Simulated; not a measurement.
# B2H (doublet): B3LYP, r2SCANh, r2SCAN0 over a scan of the scale of all distances, 6-31G, part 2 of 2

Gaussian basis; 6-31G, all electrons in the functionals. The steps go on from the part before.

### Step 15. r2SCANh, 1.751

in.yaml reads:

```yaml
crystal:
  periodic: [false, false, false]
  atoms:
    - {symbol: B, position_ang: [0.000000, 0.000000, 0.201521]}
    - {symbol: B, position_ang: [0.000000, 0.000000, -2.464747]}
    - {symbol: H, position_ang: [0.000000, 0.000000, 2.263226]}
basis:
  gaussian: {orbitals: 6-31G}
magnetization: {spin_polarized: true, initial_magnetization: 1}
hamiltonian: {xc: {name: r2SCANh}}
```

Launch:

```bash
> dft run in.yaml --threads 1 --pin off --events-out ev --progress --plain --max-ram 2393MiB
```

The log of the run (excerpt; [...] marks lines left out):

```text
Functional definition: r2SCANh
  name "r2SCANh"
  cite "Bursch, Neugebauer, Ehlert & Grimme, J. Chem. Phys. 156, 134105 (2022) doi:10.1063/5.0086040"
  cite "Furness, Kaplan, Ning, Perdew & Sun, J. Phys. Chem. Lett. 11, 8208 (2020) doi:10.1021/acs.jpclett.0c02405"
  cite "Furness, Kaplan, Ning, Perdew & Sun, J. Phys. Chem. Lett. 11, 9248 (2020) doi:10.1021/acs.jpclett.0c03077"
  parent r2scan
[...]
284 factors; integrals over basis functions are off by at most 1.9e-4 eV
[...]
mean field -1356.02730049 eV, -49.8330841446 hartree, gradient 1.3e-5 eV, S^2 0.965468; 5 other end points of the search recorded, 0 dependent functions left out
reference -1356.02730763 eV, -49.8330844070 hartree; 6, 5 occupied and 14, 15 virtual orbitals, 284 factors
Total energy: -1356.02730763 eV, -49.8330844070 hartree
```

Run time: 2 s. Hardware: 1 thread of Arm Neoverse V1, shared host.

From the report: ⟨S²⟩ of the determinant 0.965 (pure doublet: 0.75).

From 1.000: +514.0 kJ/mol.

### Step 16. r2SCANh, 1.969

in.yaml reads:

```yaml
crystal:
  periodic: [false, false, false]
  atoms:
    - {symbol: B, position_ang: [0.000000, 0.000000, 0.226611]}
    - {symbol: B, position_ang: [0.000000, 0.000000, -2.771609]}
    - {symbol: H, position_ang: [0.000000, 0.000000, 2.544998]}
basis:
  gaussian: {orbitals: 6-31G}
magnetization: {spin_polarized: true, initial_magnetization: 1}
hamiltonian: {xc: {name: r2SCANh}}
```

Launched as before.

The log of the run (excerpt; [...] marks lines left out):

```text
Functional definition: r2SCANh
  name "r2SCANh"
  cite "Bursch, Neugebauer, Ehlert & Grimme, J. Chem. Phys. 156, 134105 (2022) doi:10.1063/5.0086040"
  cite "Furness, Kaplan, Ning, Perdew & Sun, J. Phys. Chem. Lett. 11, 8208 (2020) doi:10.1021/acs.jpclett.0c02405"
  cite "Furness, Kaplan, Ning, Perdew & Sun, J. Phys. Chem. Lett. 11, 9248 (2020) doi:10.1021/acs.jpclett.0c03077"
  parent r2scan
[...]
284 factors; integrals over basis functions are off by at most 1.8e-4 eV
[...]
mean field -1355.13080978 eV, -49.8001387189 hartree, gradient 1.8e-5 eV, S^2 1.269279; 13 other end points of the search recorded, 0 dependent functions left out
reference -1355.13081745 eV, -49.8001390004 hartree; 6, 5 occupied and 14, 15 virtual orbitals, 284 factors
Total energy: -1355.13081745 eV, -49.8001390004 hartree
```

Wall time 7 s (1 thread of Arm Neoverse V1, shared host).

From the report: ⟨S²⟩ of the determinant 1.269 (pure doublet: 0.75). The determinant is far from a pure spin state, so its energy mixes those of several spin states (harmless only where they are near-degenerate, as at dissociation).

From 1.000: +600.5 kJ/mol.

### Step 17. r2SCANh, 2.361

in.yaml reads:

```yaml
crystal:
  periodic: [false, false, false]
  atoms:
    - {symbol: B, position_ang: [0.000000, 0.000000, 0.271726]}
    - {symbol: B, position_ang: [0.000000, 0.000000, -3.323397]}
    - {symbol: H, position_ang: [0.000000, 0.000000, 3.051671]}
basis:
  gaussian: {orbitals: 6-31G}
magnetization: {spin_polarized: true, initial_magnetization: 1}
hamiltonian: {xc: {name: r2SCANh}}
```

Same command.

The log of the run (excerpt; [...] marks lines left out):

```text
Functional definition: r2SCANh
  name "r2SCANh"
  cite "Bursch, Neugebauer, Ehlert & Grimme, J. Chem. Phys. 156, 134105 (2022) doi:10.1063/5.0086040"
  cite "Furness, Kaplan, Ning, Perdew & Sun, J. Phys. Chem. Lett. 11, 8208 (2020) doi:10.1021/acs.jpclett.0c02405"
  cite "Furness, Kaplan, Ning, Perdew & Sun, J. Phys. Chem. Lett. 11, 9248 (2020) doi:10.1021/acs.jpclett.0c03077"
  parent r2scan
[...]
284 factors; integrals over basis functions are off by at most 2.2e-4 eV
[...]
mean field -1354.31077244 eV, -49.7700029024 hartree, gradient 2.0e-6 eV, S^2 1.514340; 15 other end points of the search recorded, 0 dependent functions left out
reference -1354.31078082 eV, -49.7700032104 hartree; 6, 5 occupied and 14, 15 virtual orbitals, 284 factors
Total energy: -1354.31078082 eV, -49.7700032104 hartree
```

Run time: 10 s. Hardware: 1 thread of Arm Neoverse V1, shared host.

From the report: ⟨S²⟩ of the determinant 1.514 (pure doublet: 0.75). The determinant is far from a pure spin state, so its energy mixes those of several spin states (harmless only where they are near-degenerate, as at dissociation).

From 1.000: +679.6 kJ/mol.

### Step 18. r2SCAN0, 0.882

in.yaml reads:

```yaml
crystal:
  periodic: [false, false, false]
  atoms:
    - {symbol: B, position_ang: [0.000000, 0.000000, 0.101509]}
    - {symbol: B, position_ang: [0.000000, 0.000000, -1.241523]}
    - {symbol: H, position_ang: [0.000000, 0.000000, 1.140014]}
basis:
  gaussian: {orbitals: 6-31G}
magnetization: {spin_polarized: true, initial_magnetization: 1}
hamiltonian: {xc: {name: r2SCAN0}}
```

The command is unchanged.

The log of the run (excerpt; [...] marks lines left out):

```text
Functional definition: r2SCAN0
  name "r2SCAN0"
  cite "Bursch, Neugebauer, Ehlert & Grimme, J. Chem. Phys. 156, 134105 (2022) doi:10.1063/5.0086040"
  cite "Furness, Kaplan, Ning, Perdew & Sun, J. Phys. Chem. Lett. 11, 8208 (2020) doi:10.1021/acs.jpclett.0c02405"
  cite "Furness, Kaplan, Ning, Perdew & Sun, J. Phys. Chem. Lett. 11, 9248 (2020) doi:10.1021/acs.jpclett.0c03077"
  parent r2scan
[...]
284 factors; integrals over basis functions are off by at most 1.6e-4 eV
[...]
mean field -1360.16988331 eV, -49.9853212552 hartree, gradient 2.8e-6 eV, S^2 1.750561; 8 other end points of the search recorded, 0 dependent functions left out
reference -1360.16988853 eV, -49.9853214472 hartree; 6, 5 occupied and 14, 15 virtual orbitals, 284 factors
Total energy: -1360.16988853 eV, -49.9853214472 hartree
```

Run time: 3.6 s. Hardware: 1 thread of Arm Neoverse V1, shared host.

From the report: ⟨S²⟩ of the determinant 1.751 (pure doublet: 0.75). The determinant is far from a pure spin state, so its energy mixes those of several spin states (harmless only where they are near-degenerate, as at dissociation).

### Step 19. r2SCAN0, 1.000

in.yaml reads:

```yaml
crystal:
  periodic: [false, false, false]
  atoms:
    - {symbol: B, position_ang: [0.000000, 0.000000, 0.115089]}
    - {symbol: B, position_ang: [0.000000, 0.000000, -1.407623]}
    - {symbol: H, position_ang: [0.000000, 0.000000, 1.292533]}
basis:
  gaussian: {orbitals: 6-31G}
magnetization: {spin_polarized: true, initial_magnetization: 1}
hamiltonian: {xc: {name: r2SCAN0}}
```

The command is unchanged.

The log of the run (excerpt; [...] marks lines left out):

```text
Functional definition: r2SCAN0
  name "r2SCAN0"
  cite "Bursch, Neugebauer, Ehlert & Grimme, J. Chem. Phys. 156, 134105 (2022) doi:10.1063/5.0086040"
  cite "Furness, Kaplan, Ning, Perdew & Sun, J. Phys. Chem. Lett. 11, 8208 (2020) doi:10.1021/acs.jpclett.0c02405"
  cite "Furness, Kaplan, Ning, Perdew & Sun, J. Phys. Chem. Lett. 11, 9248 (2020) doi:10.1021/acs.jpclett.0c03077"
  parent r2scan
[...]
284 factors; integrals over basis functions are off by at most 2.3e-4 eV
[...]
mean field -1361.31629462 eV, -50.0274510940 hartree, gradient 6.0e-6 eV, S^2 1.750942; 8 other end points of the search recorded, 0 dependent functions left out
reference -1361.31629993 eV, -50.0274512890 hartree; 6, 5 occupied and 14, 15 virtual orbitals, 284 factors
Total energy: -1361.31629993 eV, -50.0274512890 hartree
```

Run time: 3.7 s. Hardware: 1 thread of Arm Neoverse V1, shared host.

From the report: ⟨S²⟩ of the determinant 1.751 (pure doublet: 0.75). The determinant is far from a pure spin state, so its energy mixes those of several spin states (harmless only where they are near-degenerate, as at dissociation).

### Step 20. r2SCAN0, 1.118

in.yaml reads:

```yaml
crystal:
  periodic: [false, false, false]
  atoms:
    - {symbol: B, position_ang: [0.000000, 0.000000, 0.128670]}
    - {symbol: B, position_ang: [0.000000, 0.000000, -1.573722]}
    - {symbol: H, position_ang: [0.000000, 0.000000, 1.445052]}
basis:
  gaussian: {orbitals: 6-31G}
magnetization: {spin_polarized: true, initial_magnetization: 1}
hamiltonian: {xc: {name: r2SCAN0}}
```

Same command.

The log of the run (excerpt; [...] marks lines left out):

```text
Functional definition: r2SCAN0
  name "r2SCAN0"
  cite "Bursch, Neugebauer, Ehlert & Grimme, J. Chem. Phys. 156, 134105 (2022) doi:10.1063/5.0086040"
  cite "Furness, Kaplan, Ning, Perdew & Sun, J. Phys. Chem. Lett. 11, 8208 (2020) doi:10.1021/acs.jpclett.0c02405"
  cite "Furness, Kaplan, Ning, Perdew & Sun, J. Phys. Chem. Lett. 11, 9248 (2020) doi:10.1021/acs.jpclett.0c03077"
  parent r2scan
[...]
284 factors; integrals over basis functions are off by at most 2.8e-4 eV
[...]
mean field -1360.72239782 eV, -50.0056257892 hartree, gradient 5.9e-7 eV, S^2 1.752288; 15 other end points of the search recorded, 0 dependent functions left out
reference -1360.72240321 eV, -50.0056259872 hartree; 6, 5 occupied and 14, 15 virtual orbitals, 284 factors
Total energy: -1360.72240321 eV, -50.0056259872 hartree
```

Wall time 6 s (1 thread of Arm Neoverse V1, shared host).

From the report: ⟨S²⟩ of the determinant 1.752 (pure doublet: 0.75). The determinant is far from a pure spin state, so its energy mixes those of several spin states (harmless only where they are near-degenerate, as at dissociation).

From 1.000: +57.3 kJ/mol.

### Step 21. r2SCAN0, 1.297

in.yaml reads:

```yaml
crystal:
  periodic: [false, false, false]
  atoms:
    - {symbol: B, position_ang: [0.000000, 0.000000, 0.149271]}
    - {symbol: B, position_ang: [0.000000, 0.000000, -1.825687]}
    - {symbol: H, position_ang: [0.000000, 0.000000, 1.676416]}
basis:
  gaussian: {orbitals: 6-31G}
magnetization: {spin_polarized: true, initial_magnetization: 1}
hamiltonian: {xc: {name: r2SCAN0}}
```

Launched as before.

The log of the run (excerpt; [...] marks lines left out):

```text
Functional definition: r2SCAN0
  name "r2SCAN0"
  cite "Bursch, Neugebauer, Ehlert & Grimme, J. Chem. Phys. 156, 134105 (2022) doi:10.1063/5.0086040"
  cite "Furness, Kaplan, Ning, Perdew & Sun, J. Phys. Chem. Lett. 11, 8208 (2020) doi:10.1021/acs.jpclett.0c02405"
  cite "Furness, Kaplan, Ning, Perdew & Sun, J. Phys. Chem. Lett. 11, 9248 (2020) doi:10.1021/acs.jpclett.0c03077"
  parent r2scan
[...]
284 factors; integrals over basis functions are off by at most 3.0e-4 eV
[...]
mean field -1359.24521831 eV, -49.9513404434 hartree, gradient 1.3e-5 eV, S^2 1.361278; 8 other end points of the search recorded, 0 dependent functions left out
reference -1359.24522390 eV, -49.9513406487 hartree; 6, 5 occupied and 14, 15 virtual orbitals, 284 factors
Total energy: -1359.24522390 eV, -49.9513406487 hartree
```

Run time: 2.9 s. Hardware: 1 thread of Arm Neoverse V1, shared host.

From the report: ⟨S²⟩ of the determinant 1.361 (pure doublet: 0.75). The determinant is far from a pure spin state, so its energy mixes those of several spin states (harmless only where they are near-degenerate, as at dissociation).

From 1.000: +199.8 kJ/mol.

### Step 22. r2SCAN0, 1.475

in.yaml reads:

```yaml
crystal:
  periodic: [false, false, false]
  atoms:
    - {symbol: B, position_ang: [0.000000, 0.000000, 0.169757]}
    - {symbol: B, position_ang: [0.000000, 0.000000, -2.076243]}
    - {symbol: H, position_ang: [0.000000, 0.000000, 1.906487]}
basis:
  gaussian: {orbitals: 6-31G}
magnetization: {spin_polarized: true, initial_magnetization: 1}
hamiltonian: {xc: {name: r2SCAN0}}
```

Same command.

The log of the run (excerpt; [...] marks lines left out):

```text
Functional definition: r2SCAN0
  name "r2SCAN0"
  cite "Bursch, Neugebauer, Ehlert & Grimme, J. Chem. Phys. 156, 134105 (2022) doi:10.1063/5.0086040"
  cite "Furness, Kaplan, Ning, Perdew & Sun, J. Phys. Chem. Lett. 11, 8208 (2020) doi:10.1021/acs.jpclett.0c02405"
  cite "Furness, Kaplan, Ning, Perdew & Sun, J. Phys. Chem. Lett. 11, 9248 (2020) doi:10.1021/acs.jpclett.0c03077"
  parent r2scan
[...]
284 factors; integrals over basis functions are off by at most 3.0e-4 eV
[...]
mean field -1357.67214299 eV, -49.8935309916 hartree, gradient 2.6e-5 eV, S^2 0.969875; 8 other end points of the search recorded, 0 dependent functions left out
reference -1357.67214876 eV, -49.8935312038 hartree; 6, 5 occupied and 14, 15 virtual orbitals, 284 factors
Total energy: -1357.67214876 eV, -49.8935312038 hartree
```

Run time: 2.6 s. Hardware: 1 thread of Arm Neoverse V1, shared host.

From the report: ⟨S²⟩ of the determinant 0.970 (pure doublet: 0.75).

From 1.000: +351.6 kJ/mol.

### Step 23. r2SCAN0, 1.751

in.yaml reads:

```yaml
crystal:
  periodic: [false, false, false]
  atoms:
    - {symbol: B, position_ang: [0.000000, 0.000000, 0.201521]}
    - {symbol: B, position_ang: [0.000000, 0.000000, -2.464747]}
    - {symbol: H, position_ang: [0.000000, 0.000000, 2.263226]}
basis:
  gaussian: {orbitals: 6-31G}
magnetization: {spin_polarized: true, initial_magnetization: 1}
hamiltonian: {xc: {name: r2SCAN0}}
```

Same command.

The log of the run (excerpt; [...] marks lines left out):

```text
Functional definition: r2SCAN0
  name "r2SCAN0"
  cite "Bursch, Neugebauer, Ehlert & Grimme, J. Chem. Phys. 156, 134105 (2022) doi:10.1063/5.0086040"
  cite "Furness, Kaplan, Ning, Perdew & Sun, J. Phys. Chem. Lett. 11, 8208 (2020) doi:10.1021/acs.jpclett.0c02405"
  cite "Furness, Kaplan, Ning, Perdew & Sun, J. Phys. Chem. Lett. 11, 9248 (2020) doi:10.1021/acs.jpclett.0c03077"
  parent r2scan
[...]
284 factors; integrals over basis functions are off by at most 1.9e-4 eV
[...]
mean field -1355.84697785 eV, -49.8264574099 hartree, gradient 2.6e-5 eV, S^2 1.047106; 4 other end points of the search recorded, 0 dependent functions left out
reference -1355.84698404 eV, -49.8264576375 hartree; 6, 5 occupied and 14, 15 virtual orbitals, 284 factors
Total energy: -1355.84698404 eV, -49.8264576375 hartree
```

It took 1.8 s on 1 thread of Arm Neoverse V1, shared host.

From the report: ⟨S²⟩ of the determinant 1.047 (pure doublet: 0.75).

From 1.000: +527.7 kJ/mol.

### Step 24. r2SCAN0, 1.969

in.yaml reads:

```yaml
crystal:
  periodic: [false, false, false]
  atoms:
    - {symbol: B, position_ang: [0.000000, 0.000000, 0.226611]}
    - {symbol: B, position_ang: [0.000000, 0.000000, -2.771609]}
    - {symbol: H, position_ang: [0.000000, 0.000000, 2.544998]}
basis:
  gaussian: {orbitals: 6-31G}
magnetization: {spin_polarized: true, initial_magnetization: 1}
hamiltonian: {xc: {name: r2SCAN0}}
```

Launched as before.

The log of the run (excerpt; [...] marks lines left out):

```text
Functional definition: r2SCAN0
  name "r2SCAN0"
  cite "Bursch, Neugebauer, Ehlert & Grimme, J. Chem. Phys. 156, 134105 (2022) doi:10.1063/5.0086040"
  cite "Furness, Kaplan, Ning, Perdew & Sun, J. Phys. Chem. Lett. 11, 8208 (2020) doi:10.1021/acs.jpclett.0c02405"
  cite "Furness, Kaplan, Ning, Perdew & Sun, J. Phys. Chem. Lett. 11, 9248 (2020) doi:10.1021/acs.jpclett.0c03077"
  parent r2scan
[...]
284 factors; integrals over basis functions are off by at most 1.8e-4 eV
[...]
mean field -1355.02838752 eV, -49.7963747702 hartree, gradient 3.4e-6 eV, S^2 1.305347; 10 other end points of the search recorded, 0 dependent functions left out
reference -1355.02839416 eV, -49.7963750140 hartree; 6, 5 occupied and 14, 15 virtual orbitals, 284 factors
Total energy: -1355.02839416 eV, -49.7963750140 hartree
```

Run time: 7 s. Hardware: 1 thread of Arm Neoverse V1, shared host.

From the report: ⟨S²⟩ of the determinant 1.305 (pure doublet: 0.75). The determinant is far from a pure spin state, so its energy mixes those of several spin states (harmless only where they are near-degenerate, as at dissociation).

From 1.000: +606.7 kJ/mol.

### Step 25. r2SCAN0, 2.361

in.yaml reads:

```yaml
crystal:
  periodic: [false, false, false]
  atoms:
    - {symbol: B, position_ang: [0.000000, 0.000000, 0.271726]}
    - {symbol: B, position_ang: [0.000000, 0.000000, -3.323397]}
    - {symbol: H, position_ang: [0.000000, 0.000000, 3.051671]}
basis:
  gaussian: {orbitals: 6-31G}
magnetization: {spin_polarized: true, initial_magnetization: 1}
hamiltonian: {xc: {name: r2SCAN0}}
```

Launched as before.

The log of the run (excerpt; [...] marks lines left out):

```text
Functional definition: r2SCAN0
  name "r2SCAN0"
  cite "Bursch, Neugebauer, Ehlert & Grimme, J. Chem. Phys. 156, 134105 (2022) doi:10.1063/5.0086040"
  cite "Furness, Kaplan, Ning, Perdew & Sun, J. Phys. Chem. Lett. 11, 8208 (2020) doi:10.1021/acs.jpclett.0c02405"
  cite "Furness, Kaplan, Ning, Perdew & Sun, J. Phys. Chem. Lett. 11, 9248 (2020) doi:10.1021/acs.jpclett.0c03077"
  parent r2scan
[...]
284 factors; integrals over basis functions are off by at most 2.2e-4 eV
[...]
mean field -1354.33689808 eV, -49.7709630018 hartree, gradient 6.8e-6 eV, S^2 1.545022; 17 other end points of the search recorded, 0 dependent functions left out
reference -1354.33690524 eV, -49.7709632650 hartree; 6, 5 occupied and 14, 15 virtual orbitals, 284 factors
Total energy: -1354.33690524 eV, -49.7709632650 hartree
```

Wall time 12 s (1 thread of Arm Neoverse V1, shared host).

From the report: ⟨S²⟩ of the determinant 1.545 (pure doublet: 0.75). The determinant is far from a pure spin state, so its energy mixes those of several spin states (harmless only where they are near-degenerate, as at dissociation).

From 1.000: +673.4 kJ/mol.

### Step 26. The comparison

The yardstick is full CI for this spin, exact in this basis with these frozen cores. It comes from earlier runs at the same points. Energies in kJ/mol, counted from 1.000; blanks weren't run or aren't comparable.

```
  level  0.882  1.000  1.118  1.297  1.475  1.751  1.969  2.361
    FCI  139.0    0.0   27.9   98.3  206.7  345.0  409.8  474.3
  B3LYP  109.5    0.0   47.2  172.5  302.1  471.2  558.5  637.4
r2SCANh  114.2    0.0   52.9  192.8  339.1  514.0  600.5  679.6
r2SCAN0  110.6    0.0   57.3  199.8  351.6  527.7  606.7  673.4
```

Largest miss and mean time a point (FCI took 14 s a point; shared hosts):

```
  level  largest miss (kJ/mol)  where  time a point
  B3LYP                 +163.1  2.361         2.2 s
r2SCANh                 +205.3  2.361           5 s
r2SCAN0                 +199.1  2.361           5 s
```

### Step 27. Results

This closing draws on all 2 parts.

| quantity | value |
| --- | --- |
| span of the FCI curve | 474.3 kJ/mol |
| largest miss, B3LYP | +163.1 kJ/mol (2.361) |
| largest miss, r2SCANh | +205.3 kJ/mol (2.361) |
| largest miss, r2SCAN0 | +199.1 kJ/mol (2.361) |

In words: Of the functionals, B3LYP keep the smallest largest miss at the points compared (at most 163.1 kJ/mol) and r2SCANh strays most (205.3 kJ/mol, at 2.361). B3LYP, r2SCANh, r2SCAN0 clearly break the spin symmetry at some points (⟨S²⟩ up to 1.00 above the pure value), so energy there is bought with a mixed spin. Functionals and the yardstick converge differently with the basis, so part of each miss in 6-31G is the basis.
